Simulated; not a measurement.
Rock-salt RbF was calculated with HSE06-D3(BJ) (plane waves, PAW).

Run with plane-wave cutoff 460 eV, 8×8×8 k mesh, Fermi–Dirac smearing 0.01 eV, scalar-relativistic PAW data made under PBE.

Pressure at four volumes; x = ln(V/21.652 Å³). One pressure is withheld.

```
V (Å³/atom)        x  P (GPa)
-----------  -------  -------
20.570       -0.0513    1.944
21.652        0.0000    0.068
22.175        0.0239   -0.654
22.735        0.0488        ?
```

Question: Pass a parabola P(x) through the three rows shown, estimate the bulk modulus and its pressure derivative near zero pressure, and predict the withheld pressure.

Answer: Slopes between the rows: (0.068 − (1.944))/(0.0000 − (-0.0513)) = -36.57 and (-0.654 − (0.068))/(0.0239 − (0.0000)) = -30.21 GPa. Their difference over the span 0.0752 is c = 6.36/0.0752 = 84.6 GPa, so P(x) = 1.944 + (-36.57)(x − (-0.0513)) + 84.6 (x − (-0.0513))(x − (0.0000)). At the middle row B = −dP/dx = −[-36.57 + 84.6 × 0.0513] = 32.2 GPa, and B′ = dB/dP = 2c/B = 5.3. At x = 0.0488 the parabola gives -1.303 GPa; the run gives -1.319 GPa. The Birch–Murnaghan fit to the energies at all volumes has B0 = 31.8 GPa and B′ = 5.0.

Measured, for comparison: bulk modulus 30.1 GPa (4 K, zero-point motion not removed; as tabulated in Doll and Stoll (1998), arXiv:cond-mat/9801031). Computed (rounded) less measured: bulk modulus +6 %.

The program is a quantum-chemistry and plane-wave code.
